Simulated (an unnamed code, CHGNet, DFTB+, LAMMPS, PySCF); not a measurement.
## Ladder of methods for the cohesive energy of 3C-SiC

Reference value: 6.48 eV/atom (measured, static lattice: zero-point vibration energy added; as tabulated in Mejia-Rodriguez and Trickey (2018), arXiv:1807.09216).

**Question.** What do Tersoff SiC_Erhart-Albe.tersoff, DFTB cp2k-nonscc, CHGNet-r²SCAN, LDA, PBE, r²SCAN, B3LYP (VWN-RPA form), PBE0, r²SCAN0, r²SCANh, Hartree–Fock, MP2 give, and how far is each from the reference?

**Answer.** 
| level (code) | value (eV/atom) | cell (Å³/atom) | error (eV/atom) |
|---|---|---|---|
| Tersoff SiC_Erhart-Albe.tersoff (LAMMPS) | 6.34 | 10.36 | -0.14 |
| DFTB cp2k-nonscc (DFTB+) | 7.12 | 10.53 | +0.64 |
| CHGNet-r²SCAN | 5.82 | 10.32 | -0.66 |
| LDA (unnamed code) | 7.40 | 10.14 | +0.92 |
| PBE (PySCF) | 6.37 ± 0.07 | 10.54 | -0.11 |
| r²SCAN (unnamed code) | 6.44 | 10.33 | -0.04 |
| B3LYP (VWN-RPA form) (unnamed code) | 5.93 | 10.47 | -0.55 |
| PBE0 (unnamed code) | 6.41 | 10.27 | -0.07 |
| r²SCAN0 (unnamed code) | 6.37 | 10.20 | -0.11 |
| r²SCANh (unnamed code) | 6.41 | 10.28 | -0.07 |
| Hartree–Fock (PySCF) | 4.62 ± 0.1 | 10.39 | -1.86 |
| MP2 (PySCF) | 7.02 ± 0.1 | 10.27 | +0.54 |

Leaving aside DFTB cp2k-nonscc (doubt noted below), CHGNet-r²SCAN (doubt noted below): Once the reference is moved by up to 0.03 eV/atom (a margin picked here for doubts on the reference and the settings) and values within 0.03 eV/atom count as equal, the nearest can be r²SCAN (-0.04 eV/atom), PBE0 (-0.07 eV/atom) or r²SCANh (-0.07 eV/atom). PBE (-0.11 eV/atom) can't be ruled out either, given its bar of 0.07 eV/atom. Among all the levels kept, Hartree–Fock (-1.86 eV/atom) misses by most. Within 0.3 eV/atom: Tersoff SiC_Erhart-Albe.tersoff, PBE, r²SCAN, PBE0, r²SCAN0, r²SCANh.

Free atoms are spin-polarised, in the lowest state found; at levels without +SOC their spin–orbit coupling is left out.  A ± on a computed value is a rough bar: the spread of its extrapolation, a floor set from checks against published values, or a statistical error. DFTB cp2k-nonscc: the free atoms are run in the same model without spin. DFTB cp2k-nonscc: this tight-binding set is not self-consistent in the charges. CHGNet-r²SCAN: free atoms can lie outside what these potentials were trained on. Each level is taken at its own relaxed cell. Cutoffs and k meshes differ between the levels. The unnamed code's density-functional and Hartree–Fock values are scalar-relativistic unless marked +SOC, with PAW data made under PBE.

Empirical potentials (Tersoff SiC_Erhart-Albe.tersoff) are fitted to chosen data: where that held the value shown, agreement is built in, and what lay outside the fit can be far off. Machine-learned potentials (CHGNet-r²SCAN) are trained on DFT data: a solid inside that data is no test of them.

Differences are worked out from the printed values.

The unnamed code is a program for electronic structure.
